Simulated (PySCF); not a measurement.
# NO (nitric oxide): UHF/3-21G

Aim: the vertical ionisation energy of NO (nitric oxide) at UHF/3-21G, from 2 runs. The job is set up through a Python script.

Program for the calculation: PySCF 2.14.0.

3 further runs of the same task are left out: 1 that didn't finish, 2 set aside as unsound or not needed. Runs told in other sessions of the task aren't counted.

**Experimental background.**

Nitric oxide is a stable gaseous radical with a regular $^2\Pi$ ground state, the $^2\Pi_{1/2}$ component lying below $^2\Pi_{3/2}$ [1]. Its electric dipole moment is small, $0.15872 \pm 0.00002$ D, a value quoted from earlier work [1].

The rotational and fine-structure constants come from high-resolution spectroscopy, with $1\sigma$ uncertainties. A joint fit to several isotopologues gives $Y_{01} = 51111.1842 \pm 0.0011$ MHz for $^{14}$N$^{16}$O [1]. This Dunham coefficient is close to, but not identical with, the Born–Oppenheimer equilibrium rotational constant. The same fit gives an equilibrium spin-orbit constant of $3695477.03 \pm 0.21$ MHz [1]. For $^{14}$N$^{18}$O in its vibrational ground state, terahertz measurements at room temperature on gas enriched to 97% in $^{18}$O give $3691991.767 \pm 0.053$ MHz [1]. The two differ by about 3485 MHz, mostly because the second is averaged over zero-point vibration; a calculation at the equilibrium bond length is therefore better compared with the first.

The magnetic hyperfine constants of $^{14}$N, measured in $^{14}$N$^{18}$O ($v=0$), are $a = 84.214 \pm 0.039$ MHz for the nuclear spin-orbital term, $b_F = 22.425 \pm 0.14$ MHz for the Fermi contact term, and $c = -58.871 \pm 0.2$ MHz and $d = 112.585 \pm 0.011$ MHz for the dipolar terms [1]. For $^{17}$O, the joint fit gives $a = -173.0583 \pm 0.01$ MHz, $b_F = -35.460 \pm 0.11$ MHz, $c = 92.871 \pm 0.17$ MHz and $d = -206.1216 \pm 0.007$ MHz [1]. All four signs are reversed between the nuclei, as their magnetic moments have opposite signs.

The quadrupole coupling constants of $^{14}$N in $^{14}$N$^{18}$O are $eQq_1 = -1.837 \pm 0.027$ MHz (axial) and $eQq_2 = 23.76 \pm 0.74$ MHz (perpendicular) [1]. The corresponding $^{17}$O values are $-1.425 \pm 0.047$ MHz and $-30.02 \pm 1.6$ MHz [1].

At the nitrogen K-edge, the static soft X-ray absorption spectrum of the gas, recorded with a high-harmonic source, has a strong peak at 399.8 eV and weak peaks around 407.5 eV [2]. They are assigned, with the help of ab initio calculations, to excitation of a nitrogen 1s electron into the $2\pi$ orbital and into Rydberg orbitals, respectively [2]. The measured spectrum agrees well with a synchrotron reference [2].

Sources

[1] "Terahertz spectroscopy of N$^{18}$O and isotopic invariant fit of several nitric oxide isotopologs" (2014, arXiv:1412.4974)
[2] "Real-time observation of electronic, vibrational, and rotational dynamics in nitric oxide with attosecond soft X-ray pulses at 400 eV" (2019, arXiv:1904.10456)

This is context; the session makes no direct comparison.

## Step 1: The molecule

NO has 2 atoms, charge 0, and is taken as a doublet. SMILES: `[N]=O`. The coordinates come from a GFN2-xTB relaxation.

Bond lengths: N1–O2 1.155 Å.

## Step 2: A single-point energy at UHF/3-21G

input.py reads:

```python
from pyscf import gto

mol = gto.M(
    atom='''
N     -0.926400     0.339111    -0.467386
O      0.926400    -0.339111     0.467386
''',
    basis='3-21g',
    spin=1,
    unit='bohr',
    verbose=4,
    max_memory=1860,
)

mf = mol.UHF()
mf.conv_tol = 1e-10
mf.kernel()
if not mf.converged:
    mf = mf.newton().run(mf.mo_coeff, mf.mo_occ)

e_final = mf.e_tot
print('E = %.10f Eh' % e_final)
```

Command:

```bash
$ OMP_NUM_THREADS=1 python input.py
```

Output:

```text
PySCF version 2.14.0

[INPUT] num. atoms = 2
[INPUT] num. electrons = 15
[INPUT] charge = 0
[INPUT] spin (= nelec alpha-beta = 2S) = 1
[INPUT] symmetry False subgroup None
[INPUT] Mole.unit = bohr
[INPUT] Symbol           X                Y                Z      unit          X                Y                Z       unit  Magmom
[INPUT]  1 N     -0.490229768196   0.179449813172  -0.247330019903 AA   -0.926400000000   0.339111000000  -0.467386000000 Bohr   0.0
[INPUT]  2 O      0.490229768196  -0.179449813172   0.247330019903 AA    0.926400000000  -0.339111000000   0.467386000000 Bohr   0.0

nuclear repulsion = 25.6496427967351
number of shells = 10
number of NR pGTOs = 30
number of NR cGTOs = 18
basis = 3-21g
ecp = {}

******** <class 'pyscf.scf.uhf.UHF'> ********
method = UHF
initial guess = minao
damping factor = 0
level_shift factor = 0
DIIS = <class 'pyscf.scf.diis.CDIIS'>
diis_start_cycle = 1
diis_space = 8
diis_damp = 0
SCF conv_tol = 1e-10
SCF conv_tol_grad = None
SCF max_cycles = 50
direct_scf = True
direct_scf_tol = 1e-13
number electrons alpha = 8  beta = 7
Set gradient conv threshold to 1e-05
init E= -128.532415371716

[... the frontier-level lines of each cycle are left out ...]


[... 81 lines left out ...]
converged SCF energy = -128.499867143393  <S^2> = 0.86154919  2S+1 = 2.1086007
E = -128.4998671434 Eh
```

Wall time 0.64 s (1 thread of Intel Xeon Platinum 8375C at 2.90GHz (Ice Lake), shared host); peak memory 0.12 GiB.

## Step 3: The singlet cation, same level

input.py reads:

```python
from pyscf import gto

mol = gto.M(
    atom='''
N   -0.490230   0.179450  -0.247330
O    0.490230  -0.179450   0.247330
''',
    charge=1,
    verbose=4,
    basis='3-21g',
    max_memory=1860,
    spin=0,
)

mf = mol.RHF()
mf.conv_tol = 1e-10
mf.kernel()
if not mf.converged:
    mf = mf.newton().run(mf.mo_coeff, mf.mo_occ)

e_tot = mf.e_tot
print('Final energy', e_tot)
```

Command:

```bash
$ OMP_NUM_THREADS=1 python input.py
```

Output:

```text
PySCF version 2.14.0

[INPUT] num. atoms = 2
[INPUT] num. electrons = 14
[INPUT] charge = 1
[INPUT] spin (= nelec alpha-beta = 2S) = 0
[INPUT] symmetry False subgroup None
[INPUT] Mole.unit = angstrom
[INPUT] Symbol           X                Y                Z      unit          X                Y                Z       unit  Magmom
[INPUT]  1 N     -0.490230000000   0.179450000000  -0.247330000000 AA   -0.926400438046   0.339111353053  -0.467385962389 Bohr   0.0
[INPUT]  2 O      0.490230000000  -0.179450000000   0.247330000000 AA    0.926400438046  -0.339111353053   0.467385962389 Bohr   0.0

nuclear repulsion = 25.6496318634862
number of shells = 10
number of NR pGTOs = 30
number of NR cGTOs = 18
basis = 3-21g
ecp = {}

******** <class 'pyscf.scf.hf.RHF'> ********
method = RHF
initial guess = minao
damping factor = 0
level_shift factor = 0
DIIS = <class 'pyscf.scf.diis.CDIIS'>
diis_start_cycle = 1
diis_space = 8
diis_damp = 0
SCF conv_tol = 1e-10
SCF conv_tol_grad = None
SCF max_cycles = 50
direct_scf = True
direct_scf_tol = 1e-13
Set gradient conv threshold to 1e-05
Initial guess from minao.
init E= -128.532413671705
  HOMO = -0.472274903965844  LUMO = -0.0304685662510278  gap/eV = 12.02216
cycle= 1 E= -127.998860139103  delta_E= 0.534  |g|= 0.718  |ddm|= 1.75
  HOMO = -1.15404892087366  LUMO = -0.446986404235808  gap/eV = 19.24015
cycle= 2 E= -128.016407627808  delta_E= -0.0175  |g|= 0.734  |ddm|= 0.783
  HOMO = -1.15094558426003  LUMO = -0.391493059383118  gap/eV = 20.66576
cycle= 3 E= -128.103324184764  delta_E= -0.0869  |g|= 0.159  |ddm|= 0.42
  HOMO = -1.11653647518952  LUMO = -0.359303601668079  gap/eV = 20.60536
cycle= 4 E= -128.107286168931  delta_E= -0.00396  |g|= 0.00719  |ddm|= 0.07
  HOMO = -1.116799463249  LUMO = -0.357555810379635  gap/eV = 20.66007
cycle= 5 E= -128.107301735782  delta_E= -1.56e-05  |g|= 0.000871  |ddm|= 0.0138
  HOMO = -1.11670838801519  LUMO = -0.357844518019917  gap/eV = 20.64974
cycle= 6 E= -128.107302007104  delta_E= -2.71e-07  |g|= 0.000165  |ddm|= 0.00104
  HOMO = -1.11672937128854  LUMO = -0.357829347253145  gap/eV = 20.65072
cycle= 7 E= -128.107302019751  delta_E= -1.26e-08  |g|= 7.56e-05  |ddm|= 0.000393
  HOMO = -1.11672455860092  LUMO = -0.35783538941621  gap/eV = 20.65043
cycle= 8 E= -128.107302021827  delta_E= -2.08e-09  |g|= 8.06e-06  |ddm|= 0.000141
  HOMO = -1.11672488997424  LUMO = -0.3578337987073  gap/eV = 20.65048
cycle= 9 E= -128.10730202186  delta_E= -3.37e-11  |g|= 6.07e-07  |ddm|= 1.66e-05
  HOMO = -1.1167247498175  LUMO = -0.357833987492107  gap/eV = 20.65047
Extra cycle  E= -128.107302021861  delta_E= -1.14e-13  |g|= 3.19e-07  |ddm|= 6.73e-07
converged SCF energy = -128.107302021861
Final energy -128.10730202186053
```

It took 0.62 s on 1 thread of Intel Xeon Platinum 8375C at 2.90GHz (Ice Lake), shared host; peak memory 0.12 GiB.

## Step 4: What came out

At UHF/3-21G:

| quantity | value |
| --- | --- |
| doublet NO: total energy | -128.49987 Eh |
| doublet NO: dipole moment | 0.38 D |
| doublet NO: HOMO energy (highest over α and β) | -11.50 eV |
| doublet NO: LUMO energy (lowest over α and β) | 2.79 eV |
| doublet NO: ⟨S²⟩ | 0.862 |
| singlet cation: total energy | -128.10730 Eh |
| singlet cation: HOMO energy | -30.39 eV |
| singlet cation: LUMO energy | -9.74 eV |
| singlet cation: HOMO–LUMO gap | 20.65 eV |
| vertical ionisation energy (to the singlet cation) | 10.682 eV |

What this shows: Removing an electron at fixed nuclei costs 10.68 eV (246 kcal/mol). ⟨S²⟩ (doublet NO) is 0.86 where a pure doublet has 0.75: the reference is spin-contaminated.
